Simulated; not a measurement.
**Property card for W**

W:
```xyz
1
Lattice="-1.5681 1.5681 1.5681 1.5681 -1.5681 1.5681 1.5681 1.5681 -1.5681" Properties=species:S:1:pos:R:3 pbc="T T T"
W      0.0000     0.0000     0.0000
```

Space group Im-3m (No. 229), bcc (W type); conventional cell a = 3.136 Å, b = 3.136 Å, c = 3.136 Å, α = 90.00°, β = 90.00°, γ = 90.00°.

Method: plane-wave PAW LDA. The cell and atoms are relaxed at this level. Other levels are named where they apply.

Cell and energy:

- Volume per atom = 15.42 Å³
- Density = 19.79 g/cm³

Electronic structure:

* **Electronic character**: metallic (no gap)
* **Density of states at the Fermi level**: 0.43 states/eV per atom (mean over ±0.08 eV)

Mechanics:

- Bulk modulus (Birch–Murnaghan fit) = 335 GPa
- Pressure derivative B′ = 4.0
- Elastic constants (relaxed ions, GPa) = C11 = 567, C12 = 219, C44 = 150
- Mechanical stability = stable (all eigenvalues of C positive)
- Hill bulk and shear moduli = 335 and 159 GPa
- Young's modulus = 412 GPa
- Poisson's ratio = 0.30
- Debye temperature from the elastic constants = 378 K

Measured values beside these (the calculation is for a static lattice, so differences also hold thermal and zero-point effects unless the basis says static lattice):

| quantity | measured | LDA | basis and source |
|---|---|---|---|
| a (Å) | 3.160 | 3.136 | static lattice; 0 K; static lattice: zero-point anharmonic expansion removed; as given in Daniel Mejia-Rodriguez, S. B. Trickey, Physical review. B. (2018), arXiv:1807.09216 |
| B₀ (GPa) | 312 | 335 | static lattice; 0 K; zero-point energy and finite temperature contributions removed; as given in Vázquez-Parga, Fernández-Martínez, Viñes, J. Chem. Theory Comput. (2023), doi:10.1021/acs.jctc.3c00612 |
| C11 (GPa) | 533 | 567 | 0 K or low temperature; 0 K; extrapolated to 0 K; zero-point effects included; as given in Rui Wang, Xiaoxiao Ma, Linfeng Zhang et al., Physical Review Materials (2022), arXiv:2209.12322 |
| C12 (GPa) | 205 | 219 | 0 K or low temperature; 0 K; extrapolated to 0 K; zero-point effects included; as given in Rui Wang, Xiaoxiao Ma, Linfeng Zhang et al., Physical Review Materials (2022), arXiv:2209.12322 |
| C44 (GPa) | 163 | 150 | 0 K or low temperature; 0 K; extrapolated to 0 K; zero-point effects included; as given in Rui Wang, Xiaoxiao Ma, Linfeng Zhang et al., Physical Review Materials (2022), arXiv:2209.12322 |

The LDA relaxation kept the symmetry of its start. No spin polarisation was allowed. As this level gives no gap, shear constants depend on the k-mesh and smearing (Fermi–Dirac, 0.1 eV here). Scalar-relativistic: spin–orbit coupling is off unless named, which matters more the heavier the elements.

Potentials: the earlier of the program's two PAW sets. The files were generated under PBE; for other functionals the program regenerates the frozen cores, and for LDA and PBEsol the local potential too.
